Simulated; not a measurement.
**Question.** ZnSiP₂ (chalcopyrite, space group No. 122) is relaxed with DFT-LDA with PAW potentials. What lattice parameters of the conventional cell result?

**Answer.** a = 5.306 Å, c = 10.381 Å.

**Question.** Give the free coordinates with the occupied sites.

**Answer.** In one choice of origin and axes:

| atom | site | symmetry | x | y | z |
|---|---|---|---|---|---|
| Zn | 4a | -4.. | 0.0000 | 0.0000 | 0.0000 |
| Si | 4b | -4.. | 0.0000 | 0.0000 | 0.5000 |
| P | 8d | .2. | 0.2500 | 0.2371 | 0.3750 |

**Question.** Is it a metal or does it have a gap at this level?

**Answer.** A gap of 1.11 eV, direct.

Measured, for comparison: gap (eV) 2.10 [single crystal, optical; temperature not stated; as given in Aaron D. Martinez, Emily L. Warren, Prashun Gorai et al., Energy & Environmental Science (2015), arXiv:1506.05371] against 1.11; a (Å) 5.399 [room temperature; 293 K; as given in Aaron D. Martinez, Emily L. Warren, Prashun Gorai et al., Energy & Environmental Science (2015), arXiv:1506.05371] against 5.306; c (Å) 10.450 [room temperature; 293 K; as given in Aaron D. Martinez, Emily L. Warren, Prashun Gorai et al., Energy & Environmental Science (2015), arXiv:1506.05371] against 10.381. The calculation is for a static lattice.

Space group I-42d (chalcopyrite). Symmetry was held in the LDA relaxation.

Potentials: the later of the program's two PAW sets.
